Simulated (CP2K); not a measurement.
# C3H5N (SMILES CCC#N) at revPBE-D3(BJ)/TZV2P-MOLOPT-PBE-GTH (core potential)

What is the energy change on altering one bond length of C3H5N at revPBE-D3(BJ)/TZV2P-MOLOPT-PBE-GTH (core potential)? 

The results are computed with CP2K 2026.2.

**What was measured.**

NIST CCCBDB quotes, for the gas: dipole moment 4.02 D.

The results are compared with them further down.

### 1 Starting point

The species is C3H5N (9 atoms), meant as a singlet with charge 0. As SMILES, `CCC#N`. The coordinates come from a PBE0-D4/def2-TZVP relaxation.

Bond lengths: C1–C2 1.526 Å, C2–C3 1.455 Å, C3–N4 1.150 Å, C1–H5 1.091 Å, C1–H6 1.091 Å, C1–H7 1.091 Å, C2–H8 1.094 Å, C2–H9 1.094 Å. Some angles: C1–C2–C3 112.4°, C2–C3–N4 179.0°, C1–C2–H8 110.8°, C1–C2–H9 110.8°, C3–C2–H8 108.0°, C3–C2–H9 108.0°, C2–C1–H5 110.9°, C2–C1–H6 109.9°, C2–C1–H7 110.9°, H8–C2–H9 106.7°.

### 2 The energy at revPBE-D3(BJ)/TZV2P-MOLOPT-PBE-GTH (core potential)

Input file job.inp:

```
&FORCE_EVAL
  METHOD QS
  &DFT
    BASIS_SET_FILE_NAME BASIS_MOLOPT_UZH
    POTENTIAL_FILE_NAME POTENTIAL_UZH
    CHARGE 0
    MULTIPLICITY 1
    &QS
      METHOD GPW
      EPS_DEFAULT 1.0E-10
    &END QS
    &MGRID
      CUTOFF 400
      REL_CUTOFF 50
      NGRIDS 4
    &END MGRID
    &POISSON
      PERIODIC NONE
      POISSON_SOLVER MULTIPOLE
    &END POISSON
    &SCF
      SCF_GUESS ATOMIC
      EPS_SCF 1.0E-06
      MAX_SCF 30
      &OT ON
        MINIMIZER CG
        PRECONDITIONER FULL_SINGLE_INVERSE
      &END OT
      &OUTER_SCF
        EPS_SCF 1.0E-06
        MAX_SCF 10
      &END OUTER_SCF
    &END SCF
    &XC
      &XC_FUNCTIONAL
        &PBE
          PARAMETRIZATION REVPBE
        &END PBE
      &END XC_FUNCTIONAL
      &VDW_POTENTIAL
        POTENTIAL_TYPE PAIR_POTENTIAL
        &PAIR_POTENTIAL
          TYPE DFTD3(BJ)
          PARAMETER_FILE_NAME dftd3.dat
          REFERENCE_FUNCTIONAL revPBE
          R_CUTOFF 15
        &END PAIR_POTENTIAL
      &END VDW_POTENTIAL
    &END XC
    &PRINT
      &MOMENTS
        PERIODIC F
        REFERENCE COM
        MAX_MOMENT 1
      &END MOMENTS
      &MO_CUBES
        NLUMO 3
        NHOMO -1
        WRITE_CUBE F
      &END MO_CUBES
      &HIRSHFELD OFF
      &END HIRSHFELD
    &END PRINT
  &END DFT
  &SUBSYS
    &CELL
      ABC [angstrom] 10.1 10.3 9.9
      PERIODIC NONE
    &END CELL
    &COORD
      UNIT bohr
      C     -0.7682304     1.5646176    -0.8280213
      C     -0.2213436    -0.6017266     0.9944306
      C      1.8533489    -2.1911941     0.1419940
      N      3.4968248    -3.4255443    -0.5612298
      H     -1.2810075     0.8480713    -2.6909700
      H     -2.3316386     2.7025540    -0.1138182
      H      0.8807636     2.7822438    -1.0405210
      H     -1.8882521    -1.8010035     1.2283976
      H      0.2594972     0.1219440     2.8697192
    &END COORD
    &TOPOLOGY
      &CENTER_COORDINATES
      &END CENTER_COORDINATES
    &END TOPOLOGY
    &KIND C
      BASIS_SET TZV2P-MOLOPT-PBE-GTH-q4
      POTENTIAL GTH-PBE-q4
    &END KIND
    &KIND N
      BASIS_SET TZV2P-MOLOPT-PBE-GTH-q5
      POTENTIAL GTH-PBE-q5
    &END KIND
    &KIND H
      BASIS_SET TZV2P-MOLOPT-PBE-GTH-q1
      POTENTIAL GTH-PBE-q1
    &END KIND
  &END SUBSYS
&END FORCE_EVAL

&GLOBAL
  PROJECT job
  RUN_TYPE ENERGY
  PRINT_LEVEL MEDIUM
&END GLOBAL
```

Launch:

```sh
OMP_NUM_THREADS=1 cp2k.psmp -i job.inp -o job.out
```

Output:

```text
CP2K| version string:                                       CP2K version 2026.2
[...]
 GLOBAL| Method name                                                        CP2K
[...]
 GLOBAL| Run type                                                         ENERGY
[...]
 DFT| Spin restricted Kohn-Sham (RKS) calculation                            RKS
 DFT| Multiplicity                                                             1
[...]
 DFT| Charge                                                                   0
[...]
 FUNCTIONAL| PBE:
[...]
 QS| Method:                                                                 GPW
[...]
 QS| Density cutoff [a.u.]:                                                200.0
[...]
 QS| Relative density cutoff [a.u.]:                                        25.0
[...]
                             - Atoms:                                          9
[...]
                             - Spherical basis functions:                    186
[...]
 Number of electrons:                                                         22
[...]
     1 OT CG       0.80E-01    0.9     0.11413940       -27.1136007324 -2.71E+01
[...]
     4 OT CG       0.12E+00    1.0     0.00000041       -30.0312172456 -1.85E-10
  *** SCF run converged in     4 steps ***
[...]
  Overlap energy of the core charge distribution:               0.00000967698641
  Self energy of the core charge distribution:                -71.87417713019779
  Core Hamiltonian energy:                                     22.28040162540676
  Hartree energy:                                              29.13113074410843
  Exchange-correlation energy:                                 -9.55415073569621
  Dispersion energy:                                           -0.01443142619577
  Total energy:                                               -30.03121724558818
[...]
                     Mulliken Population Analysis
 #  Atom  Element  Kind  Atomic population                           Net charge
       1     C        1          3.829588                              0.170412
       2     C        1          3.664510                              0.335490
       3     C        1          3.656115                              0.343885
       4     N        2          5.596569                             -0.596569
       5     H        3          1.046243                             -0.046243
       6     H        3          1.053413                             -0.053413
       7     H        3          1.046318                             -0.046318
       8     H        3          1.053812                             -0.053812
       9     H        3          1.053432                             -0.053432
 # Total charge                             22.000000                  0.000000
[...]
  Dipole moment [Debye]
    X= -0.3051069E+01 Y=  0.2466347E+01 Z=  0.1099189E+01  Total=      4.0743227
[...]
 HOMO - LUMO gap [eV] :    7.773264
 ENERGY| Total FORCE_EVAL ( QS ) energy [hartree]            -30.031217245588177
[...]
```

Wall time 53 s (1 thread of Arm Neoverse V2, shared host); peak memory 0.79 GiB.

### 3 The distorted shape, same level

Input file molecule.xyz:

```xyz
9

C     -0.449931     0.999881    -0.582800
C     -0.117130    -0.318420     0.526230
C      0.980750    -1.159530     0.075140
N      1.850440    -1.812720    -0.296990
H     -0.721281     0.620701    -1.568630
H     -1.277251     1.602051    -0.204860
H      0.422679     1.644221    -0.695250
H     -0.999220    -0.953050     0.650040
H      0.137320     0.064530     1.518590
```

Input file job.inp:

```
&GLOBAL
 PROJECT_NAME job
 RUN_TYPE ENERGY
 PRINT_LEVEL MEDIUM
&END GLOBAL

&FORCE_EVAL
 METHOD Quickstep
 &DFT
  BASIS_SET_FILE_NAME BASIS_MOLOPT_UZH
  POTENTIAL_FILE_NAME POTENTIAL_UZH
  ! Quickstep
  &QS
   METHOD GPW
   EPS_DEFAULT 1.0E-10
  &END QS
  ! real-space grids
  &MGRID
   CUTOFF 400
   REL_CUTOFF 50
   NGRIDS 4
  &END MGRID
  &POISSON
   PERIODIC NONE
   POISSON_SOLVER MULTIPOLE
  &END POISSON
  ! SCF settings
  &SCF
   SCF_GUESS ATOMIC
   EPS_SCF 1.0E-06
   MAX_SCF 40
   &OT
    MINIMIZER DIIS
    PRECONDITIONER FULL_SINGLE_INVERSE
   &END OT
   &OUTER_SCF
    EPS_SCF 1.0E-06
    MAX_SCF 10
   &END OUTER_SCF
  &END SCF
  &XC
   &XC_FUNCTIONAL
    &PBE
     PARAMETRIZATION REVPBE
    &END PBE
   &END XC_FUNCTIONAL
   &VDW_POTENTIAL
    POTENTIAL_TYPE PAIR_POTENTIAL
    &PAIR_POTENTIAL
     TYPE DFTD3(BJ)
     PARAMETER_FILE_NAME dftd3.dat
     REFERENCE_FUNCTIONAL revPBE
     R_CUTOFF 15
    &END PAIR_POTENTIAL
   &END VDW_POTENTIAL
  &END XC
  &PRINT
   &MOMENTS
    PERIODIC F
    REFERENCE COM
    MAX_MOMENT 1
   &END MOMENTS
   &MO_CUBES
    NLUMO 3
    NHOMO -1
    WRITE_CUBE F
   &END MO_CUBES
   &HIRSHFELD OFF
   &END HIRSHFELD
  &END PRINT
 &END DFT
 &SUBSYS
  ! vacuum box
  &CELL
   ABC 10.1 10.5 10.1
   PERIODIC NONE
  &END CELL
  &TOPOLOGY
   COORD_FILE_NAME molecule.xyz
   COORD_FILE_FORMAT XYZ
   &CENTER_COORDINATES
   &END CENTER_COORDINATES
  &END TOPOLOGY
  &KIND C
   BASIS_SET TZV2P-MOLOPT-PBE-GTH-q4
   POTENTIAL GTH-PBE-q4
  &END KIND
  &KIND N
   BASIS_SET TZV2P-MOLOPT-PBE-GTH-q5
   POTENTIAL GTH-PBE-q5
  &END KIND
  &KIND H
   BASIS_SET TZV2P-MOLOPT-PBE-GTH-q1
   POTENTIAL GTH-PBE-q1
  &END KIND
 &END SUBSYS
&END FORCE_EVAL
```

Launch:

```sh
OMP_NUM_THREADS=1 cp2k.psmp job.inp > job.out
```

Output, shortened:

```text
CP2K| version string:                                       CP2K version 2026.2
[...]
 GLOBAL| Method name                                                        CP2K
[...]
 GLOBAL| Run type                                                         ENERGY
[...]
 DFT| Spin restricted Kohn-Sham (RKS) calculation                            RKS
 DFT| Multiplicity                                                             1
[...]
 DFT| Charge                                                                   0
[...]
 FUNCTIONAL| PBE:
[...]
 QS| Method:                                                                 GPW
[...]
 QS| Density cutoff [a.u.]:                                                200.0
[...]
 QS| Relative density cutoff [a.u.]:                                        25.0
[...]
                             - Atoms:                                          9
[...]
                             - Spherical basis functions:                    186
[...]
 Number of electrons:                                                         22
[...]
     1 OT DIIS     0.80E-01    0.9     0.11171089       -27.1082871237 -2.71E+01
[...]
     3 OT DIIS     0.80E-01    1.0     0.00000058       -30.0158279621 -9.97E-10
  *** SCF run converged in     3 steps ***
[...]
  Overlap energy of the core charge distribution:               0.00000966745088
  Self energy of the core charge distribution:                -71.87417713019779
  Core Hamiltonian energy:                                     22.04084961055603
  Hartree energy:                                              29.31068313294025
  Exchange-correlation energy:                                 -9.47944453770517
  Dispersion energy:                                           -0.01374870516347
  Total energy:                                               -30.01582796211927
[...]
                     Mulliken Population Analysis
 #  Atom  Element  Kind  Atomic population                           Net charge
       1     C        1          3.896856                              0.103144
       2     C        1          3.760978                              0.239022
       3     C        1          3.663257                              0.336743
[...]
  Dipole moment [Debye]
    X= -0.3073594E+01 Y=  0.2576585E+01 Z=  0.9997086E+00  Total=      4.1334233
[...]
 HOMO - LUMO gap [eV] :    7.277732
 ENERGY| Total FORCE_EVAL ( QS ) energy [hartree]            -30.015827962119275
[...]
```

Wall time 44 s (1 thread of Arm Neoverse V2, shared host); peak memory 0.83 GiB.

### 4 Outcome

At revPBE-D3(BJ)/TZV2P-MOLOPT-PBE-GTH (core potential):

```
                                                         quantity          value
                                        first shape: total energy   -30.03122 Eh
                                       first shape: dipole moment         4.07 D
                                         first shape: HOMO energy       -7.88 eV
                                         first shape: LUMO energy       -0.11 eV
                                       first shape: HOMO–LUMO gap        7.77 eV
                                   first shape: dispersion energy  -37.89 kJ/mol
                                    distorted shape: total energy   -30.01583 Eh
                                   distorted shape: dipole moment         4.13 D
                                     distorted shape: HOMO energy       -7.77 eV
                                     distorted shape: LUMO energy       -0.50 eV
                                   distorted shape: HOMO–LUMO gap        7.28 eV
                               distorted shape: dispersion energy  -36.10 kJ/mol
energy change with the C1–C2 bond stretched from 1.526 to 1.755 Å       0.419 eV
```

What this shows: With the C1–C2 bond stretched from 1.526 to 1.755 Å the energy rises by 0.42 eV (40.4 kJ/mol). The first shape isn't relaxed at this level, so the change isn't measured from a minimum. The measured dipole moment is 4.02 D (NIST CCCBDB); the computed value is 0.05 D (1.4 %) too high.
